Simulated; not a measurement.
Ba:
```xyz
1
Lattice="0.0000 3.3631 3.3646 2.3804 0.0000 3.3646 2.3804 3.3631 0.0000" Properties=species:S:1:pos:R:3 pbc="T T T"
Ba     2.3804     3.3631     3.3646
```

Relaxed with LDA. Special points in fractions of this cell's reciprocal vectors: Γ (0.000, 0.000, 0.000); Y (0.500, 0.000, 0.500); C0 (0.500, 0.250, 0.750); A0 (0.500, 0.750, 0.250); Z (0.500, 0.500, 0.000); B0 (0.999, 0.500, 0.499); D0 (0.001, 0.500, 0.501); T (0.000, 0.500, 0.500); G0 (0.001, 0.501, 0.500); H0 (0.999, 0.499, 0.500); L (0.500, 0.500, 0.500).

**Question.** List the band energies nearest the Fermi level at these points for the unnamed program at the LDA level (PAW).

**Answer.** In eV from the Fermi level; about four levels below and three above (degenerate sets whole), none deeper than 8.9 eV; points with the same levels are listed once.

```
k         below           above
--  -----------  --------------
Γ         -2.81  1.95 1.95 1.95
Y         -1.01  0.62 1.83 3.65
C0            –  0.69 0.70 0.70
B0  -0.76 -0.76  4.60 4.60 4.61
L         -1.01  0.62 1.83 3.64
```

Space group Im-3m (bcc (W type)). The LDA relaxation kept the symmetry of its start. The volume lies 14 % below the measured one (static lattice; 0 K; as given in Gábor I. Csonka, John P. Perdew, Adrienn Ruzsinszky et al., Physical Review B (2009), arXiv:0903.4037). Point labels and valley counts follow the cell and symmetry of the run, lower than the named group. Spin–orbit coupling is left out wherever it is not named.

Potentials: the later of the program's two PAW sets.
